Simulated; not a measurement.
# CH3Si (doublet): correlated methods under varied settings

What do other methods and options give for CH3Si (doublet) at this geometry, and how long do they take?

Computed with an electronic-structure code, Gaussian basis. Level: the settings change from run to run.

21 further runs of the same task are left out: 1 for a known fault of the program, 8 that didn't finish, 12 set aside as unsound or not needed.

### Step 1. What is computed

The geometry is a PBE0/def2-TZVP stationary point (not a proven minimum).

5 atoms, charge 0, spin multiplicity 2.

Atoms are counted from 1 here; the program's logs count them from 0.

Bond lengths: Si1–C2 1.889 Å, C2–H3 1.094 Å, C2–H4 1.094 Å, C2–H5 1.104 Å. Angles: Si1–C2–H3 114.9°, Si1–C2–H4 114.9°, Si1–C2–H5 103.3°, H3–C2–H4 109.8°, H3–C2–H5 106.5°, H4–C2–H5 106.5°.

Geometry (Å):

```
Si   -0.0013    0.0000    0.6860
C    -0.0117    0.0000   -1.2027
H    -0.4426   -0.8944   -1.6611
H    -0.4426    0.8944   -1.6611
H     1.0615    0.0000   -1.4617
```

### Step 2. CCSD(T) on ROHF/6-31G*

in.yaml reads:

```yaml
crystal:
  periodic: [false, false, false]
  atoms:
    - {symbol: Si, position_ang: [-0.001312, 0.000000, 0.686035]}
    - {symbol: C, position_ang: [-0.011727, 0.000000, -1.202731]}
    - {symbol: H, position_ang: [-0.442590, -0.894419, -1.661140]}
    - {symbol: H, position_ang: [-0.442590, 0.894419, -1.661140]}
    - {symbol: H, position_ang: [1.061461, 0.000000, -1.461718]}
basis:
  gaussian: {orbitals: "6-31G*"}
magnetization: {spin_polarized: false, initial_magnetization: 1}
hamiltonian: {pseudopotentials: {relativity: none}}
correlation: {method: ccsd_t, electrons: outside_noble_gas, diis_vectors: 12}
```

Run with:

```console
$ dft run in.yaml --threads 1 --pin off --events-out ev --progress --plain --max-ram 2393MiB
```

Log:

```text
Functional definition: HF
  name "HF"
  cite "Fock, Z. Phys. 61, 126 (1930) doi:10.1007/BF01340294"
  parent pbe
  exchange = exact_x
  correlation = 0
403 factors; integrals over basis functions are off by at most 1.3e-3 eV
mean field evaluation 1: about -8936.4447 eV, gradient 2.0e1 eV
mean field evaluation 2: about -8936.4640 eV, gradient 2.0e1 eV
mean field evaluation 4: about -8937.6269 eV, gradient 1.9e0 eV
mean field evaluation 8: about -8937.6441 eV, gradient 4.1e-4 eV
mean field evaluation 16: about -8937.6435 eV, gradient 2.9e-1 eV
mean field evaluation 32: about -8937.6410 eV, gradient 7.0e-1 eV
mean field evaluation 64: about -8937.5480 eV, gradient 5.1e-1 eV
mean field evaluation 96: about -8933.7955 eV, gradient 2.2e-2 eV
mean field -8937.64408468 eV, -328.4523619593 hartree, gradient 4.8e-6 eV, S^2 0.750000; 6 other end points of the search recorded, 0 dependent functions left out
mean field evaluation 128: about -8937.7359 eV, gradient 1.2e-4 eV
mean field evaluation 160: about -8937.7351 eV, gradient 5.4e-2 eV
determinant -8937.64408468 eV, -328.4523619593 hartree, with singles and doubles -8943.69325381 eV, -328.6746648246 hartree
determinant -8937.55175808 eV, -328.4489690192 hartree, with singles and doubles -8943.59883558 eV, -328.6711950185 hartree
determinant -8937.64408468 eV, -328.4523619593 hartree, with singles and doubles -8943.69313261 eV, -328.6746603704 hartree
determinant -8937.55175808 eV, -328.4489690192 hartree, with singles and doubles -8943.59869808 eV, -328.6711899657 hartree
6 core orbitals not correlated: weight in the atoms' cores, before any rotation towards them, 1.000 or more for the frozen orbitals, at most 0.000 for the correlated occupied ones
reference -8937.64408468 eV, -328.4523619593 hartree; 6, 5 occupied and 28, 29 virtual orbitals, 403 factors
second order -5.13397833 eV of doubles, -0.05188547 eV of singles
cycle   1  -6.04904275 eV  change    5.2e-6 eV  update   1.4e-6
perturbative correction -0.15698614 eV, -0.0057691341 hartree
Total energy: -8943.85011356 eV, -328.6804293142 hartree
```

Wall time 2 s (1 thread of Arm Neoverse V2, shared host).

From the report: correlation -6.2060 eV; T1 0.016; largest double amplitude 0.08.

### Step 3. CASSCF(3,3)/cc-pVDZ

in.yaml: that of step 2 with these lines changed.

```diff
@@ -9,5 +9,4 @@
 basis:
-  gaussian: {orbitals: "6-31G*"}
+  gaussian: {orbitals: cc-pVDZ}
 magnetization: {spin_polarized: false, initial_magnetization: 1}
-hamiltonian: {pseudopotentials: {relativity: none}}
-correlation: {method: ccsd_t, electrons: outside_noble_gas, diis_vectors: 12}
+correlation: {active_space: {window: {electrons: 3, orbitals: 3}}}
```

The command is unchanged.

Log:

```text
Functional definition: HF
  name "HF"
  cite "Fock, Z. Phys. 61, 126 (1930) doi:10.1007/BF01340294"
  parent pbe
  exchange = exact_x
  correlation = 0
445 factors; integrals over basis functions are off by at most 9.8e-4 eV
mean field evaluation 1: about -8936.7113 eV, gradient 2.1e1 eV
mean field evaluation 2: about -8936.7439 eV, gradient 2.1e1 eV
mean field evaluation 4: about -8938.1450 eV, gradient 2.0e0 eV
mean field evaluation 8: about -8938.1669 eV, gradient 5.6e-4 eV
mean field evaluation 16: about -8938.0707 eV, gradient 4.1e-4 eV
mean field evaluation 32: about -8937.8192 eV, gradient 4.3e0 eV
mean field -8938.16693871 eV, -328.4715764903 hartree, gradient 4.3e-6 eV, S^2 0.750000; 6 other end points of the search recorded, 0 dependent functions left out
reference -8938.16693871 eV, -328.4715764903 hartree; 12, 11 occupied and 35, 36 virtual orbitals, 445 factors
state -8938.63897083 eV, -328.4889233507 hartree
2 active orbitals were swapped for others, from the solution at -8938.52135674 eV, -328.4846011127 hartree to that at -8938.63897083 eV, -328.4889233507 hartree; typed "places" are swapped only where nearly empty or full, and so, without "given_window_search", are "orbital_numbers", "shells" and a window whose orbitals a file names under [Active]
Total energy: -8938.63897083 eV, -328.4889233507 hartree
```

Wall time 1.9 s (1 thread of Arm Neoverse V2, shared host).

From the report: 9 determinants; active occupations 1.94, 1.00, 0.06.

### Step 4. CCSD on ROHF/STO-3G

in.yaml: that of step 3 with these lines changed.

```diff
@@ -9,4 +9,5 @@
 basis:
-  gaussian: {orbitals: cc-pVDZ}
+  gaussian: {orbitals: STO-3G}
 magnetization: {spin_polarized: false, initial_magnetization: 1}
-correlation: {active_space: {window: {electrons: 3, orbitals: 3}}}
+correlation: {method: ccsd, electrons: outside_noble_gas}
+accuracy: high
```

Same command.

Log:

```text
Functional definition: HF
  name "HF"
  cite "Fock, Z. Phys. 61, 126 (1930) doi:10.1007/BF01340294"
  parent pbe
  exchange = exact_x
  correlation = 0
287 factors; integrals over basis functions are off by at most 1.4e-8 eV
mean field evaluation 1: about -8834.1184 eV, gradient 7.0e0 eV
mean field evaluation 2: about -8834.1711 eV, gradient 6.9e0 eV
mean field evaluation 4: about -8834.4098 eV, gradient 4.2e-1 eV
mean field evaluation 8: about -8834.4105 eV, gradient 2.2e-7 eV
mean field evaluation 16: about -8834.2895 eV, gradient 1.7e0 eV
mean field evaluation 32: about -8834.4105 eV, gradient 4.0e-2 eV
mean field evaluation 64: about -8834.3145 eV, gradient 8.1e-8 eV
mean field -8834.41051079 eV, -324.6585980930 hartree, gradient 3.3e-8 eV, S^2 0.750000; 6 other end points of the search recorded, 0 dependent functions left out
mean field evaluation 96: about -8834.4294 eV, gradient 1.1e-1 eV
determinant -8834.41051079 eV, -324.6585980930 hartree, with singles and doubles -8837.11260439 eV, -324.7578982013 hartree
determinant -8834.31447915 eV, -324.6550689952 hartree, with singles and doubles -8837.01710536 eV, -324.7543886765 hartree
determinant -8834.41051079 eV, -324.6585980930 hartree, with singles and doubles -8837.11262190 eV, -324.7578988449 hartree
determinant -8834.31447915 eV, -324.6550689952 hartree, with singles and doubles -8837.01709766 eV, -324.7543883937 hartree
6 core orbitals not correlated: weight in the atoms' cores, before any rotation towards them, 1.000 or more for the frozen orbitals, at most 0.000 for the correlated occupied ones
reference -8834.41051079 eV, -324.6585980930 hartree; 6, 5 occupied and 5, 6 virtual orbitals, 287 factors
second order -1.94332167 eV of doubles, -0.01059554 eV of singles
cycle   1  -2.70210502 eV  change    6.1e-6 eV  update   3.5e-6
cycle   2  -2.70209854 eV  change    6.5e-6 eV  update   2.6e-6
cycle   3  -2.70210078 eV  change   -2.2e-6 eV  update   1.1e-6
cycle   4  -2.70210232 eV  change   -1.5e-6 eV  update   6.4e-7
cycle   5  -2.70210206 eV  change    2.6e-7 eV  update   4.1e-7
cycle   6  -2.70210181 eV  change    2.4e-7 eV  update   1.6e-7
cycle   7  -2.70210174 eV  change    7.6e-8 eV  update   6.1e-8
cycle   8  -2.70210177 eV  change   -3.2e-8 eV  update   2.5e-8
cycle   9  -2.70210178 eV  change   -7.4e-9 eV  update   1.5e-8
cycle  10  -2.70210172 eV  change    5.5e-8 eV  update   4.3e-8
cycle  11  -2.70210170 eV  change    2.6e-8 eV  update   1.8e-8
cycle  12  -2.70210169 eV  change    6.2e-9 eV  update   5.0e-9
cycle  13  -2.70210169 eV  change    1.1e-9 eV  update   2.0e-9
cycle  14  -2.70210169 eV  change  -1.4e-10 eV  update  8.3e-10
Total energy: -8837.11261248 eV, -324.7578984985 hartree
```

Run time: 0.39 s. Hardware: 1 thread of Arm Neoverse V2, shared host.

From the report: correlation -2.7021 eV; T1 0.008; largest double amplitude 0.08.

### Step 5. HF/def2-mTZVP

in.yaml: that of step 4 with these lines changed.

```diff
@@ -9,5 +9,6 @@
 basis:
-  gaussian: {orbitals: STO-3G}
-magnetization: {spin_polarized: false, initial_magnetization: 1}
-correlation: {method: ccsd, electrons: outside_noble_gas}
+  gaussian: {orbitals: def2-mTZVP}
+magnetization: {spin_polarized: true, initial_magnetization: 1}
+hamiltonian: {xc: hf, pseudopotentials: {relativity: none}}
 accuracy: high
+output: {forces: true, orbitals: {seedname: orbitals}}
```

Same command.

Log:

```text
Functional definition: HF
  name "HF"
  cite "Fock, Z. Phys. 61, 126 (1930) doi:10.1007/BF01340294"
  parent pbe
  exchange = exact_x
  correlation = 0
960 factors; integrals over basis functions are off by at most 3.9e-9 eV
mean field evaluation 1: about -8936.5285 eV, gradient 1.8e1 eV
mean field evaluation 2: about -8936.5312 eV, gradient 1.8e1 eV
mean field evaluation 4: about -8938.4570 eV, gradient 1.7e0 eV
mean field evaluation 8: about -8938.4973 eV, gradient 3.7e-3 eV
mean field evaluation 16: about -8938.4474 eV, gradient 8.2e-1 eV
mean field evaluation 32: about -8932.0642 eV, gradient 1.3e1 eV
mean field evaluation 64: about -8934.4687 eV, gradient 9.4e0 eV
mean field evaluation 96: about -8938.4968 eV, gradient 1.1e-1 eV
mean field -8938.49731212 eV, -328.4837174892 hartree, gradient 5.4e-8 eV, S^2 0.763893; 4 other end points of the search recorded, 0 dependent functions left out
the calculation of the forces begins
reference -8938.49731212 eV, -328.4837174892 hartree; 12, 11 occupied and 38, 39 virtual orbitals, 960 factors
Total energy: -8938.49731212 eV, -328.4837174892 hartree
Atom 0 at    -0.001312     0.000000     0.686035 Å, force    -0.066776    -0.000000     0.298491 eV/Å
Atom 1 at    -0.011727     0.000000    -1.202731 Å, force     0.181656     0.000000    -0.459407 eV/Å
Atom 2 at    -0.442590    -0.894419    -1.661140 Å, force     0.100043     0.308514     0.103745 eV/Å
Atom 3 at    -0.442590     0.894419    -1.661140 Å, force     0.100043    -0.308514     0.103745 eV/Å
Atom 4 at     1.061461     0.000000    -1.461718 Å, force    -0.314966     0.000000    -0.046574 eV/Å
Dipole moment:    -0.004085    -0.000000    -0.232193 e Å
```

Run time: 1.4 s. Hardware: 1 thread of Arm Neoverse V2, shared host.

From the report: ⟨S²⟩ of the determinant 0.764 (pure doublet: 0.75).

### Step 6. NEVPT2(7,6)/cc-pVDZ

in.yaml: that of step 5 with these lines changed.

```diff
@@ -9,6 +9,5 @@
 basis:
-  gaussian: {orbitals: def2-mTZVP}
-magnetization: {spin_polarized: true, initial_magnetization: 1}
-hamiltonian: {xc: hf, pseudopotentials: {relativity: none}}
-accuracy: high
-output: {forces: true, orbitals: {seedname: orbitals}}
+  gaussian: {orbitals: cc-pVDZ}
+magnetization: {spin_polarized: false, initial_magnetization: 1}
+correlation: {method: sc_nevpt2, electrons: outside_noble_gas, active_space: {window: {electrons: 7, orbitals: 6}}}
+output: {forces: true}
```

Same command.

Log:

```text
Functional definition: HF
  name "HF"
  cite "Fock, Z. Phys. 61, 126 (1930) doi:10.1007/BF01340294"
  parent pbe
  exchange = exact_x
  correlation = 0
445 factors; integrals over basis functions are off by at most 9.8e-4 eV
mean field evaluation 1: about -8936.7113 eV, gradient 2.1e1 eV
mean field evaluation 2: about -8936.7439 eV, gradient 2.1e1 eV
mean field evaluation 4: about -8938.1450 eV, gradient 2.0e0 eV
mean field evaluation 8: about -8938.1669 eV, gradient 5.6e-4 eV
mean field evaluation 16: about -8938.0707 eV, gradient 4.1e-4 eV
mean field evaluation 32: about -8937.8192 eV, gradient 4.3e0 eV
mean field -8938.16693871 eV, -328.4715764903 hartree, gradient 4.3e-6 eV, S^2 0.750000; 6 other end points of the search recorded, 0 dependent functions left out
reference -8938.16693871 eV, -328.4715764903 hartree; 12, 11 occupied and 35, 36 virtual orbitals, 445 factors
state -8939.10324867 eV, -328.5059852469 hartree
state -8939.10324867 eV, -328.5059852469 hartree; corrected -8943.76296576 eV, -328.6772266913 hartree
state -8939.09133052 eV, -328.5055472631 hartree
state -8939.09133052 eV, -328.5055472631 hartree; corrected -8943.75569404 eV, -328.6769594608 hartree
state -8939.10324867 eV, -328.5059852469 hartree; corrected -8943.76296576 eV, -328.6772266913 hartree
state -8939.03955671 eV, -328.5036446106 hartree
state -8939.03955671 eV, -328.5036446106 hartree; corrected -8944.00921876 eV, -328.6862763222 hartree
state -8939.03955671 eV, -328.5036446106 hartree; corrected -8944.00921876 eV, -328.6862763222 hartree
the orbitals are reached from a further start. From the first start the search ends at -8939.09132072 eV, -328.5055469028 hartree
the calculation of the forces begins
WARN: the results are in doubt because another end's mean lies 0.064 eV lower, and its corrected mean 0.246 eV higher
Total energy: -8944.00921876 eV, -328.6862763222 hartree
Atom 0 at    -0.001312     0.000000     0.686035 Å, force    -0.028637     0.000000     0.724840 eV/Å
Atom 1 at    -0.011727     0.000000    -1.202731 Å, force     0.116535     0.000000    -0.321255 eV/Å
Atom 2 at    -0.442590    -0.894419    -1.661140 Å, force    -0.144480    -0.286476    -0.150219 eV/Å
Atom 3 at    -0.442590     0.894419    -1.661140 Å, force    -0.144479     0.286476    -0.150218 eV/Å
Atom 4 at     1.061461     0.000000    -1.461718 Å, force     0.201061     0.000000    -0.103148 eV/Å
Dipole moment:    -0.004188     0.000000    -0.238244 e Å
In doubt: another end's mean lies 0.064 eV lower, and its corrected mean 0.246 eV higher
```

Wall time 4.9 s (1 thread of Arm Neoverse V2, shared host).

From the report: 150 determinants; active occupations 2.00, 1.98, 1.93, 1.00, 0.06, 0.02. Mind the lines of doubt at the end of the log.

(Continued in part 2 of 2.)
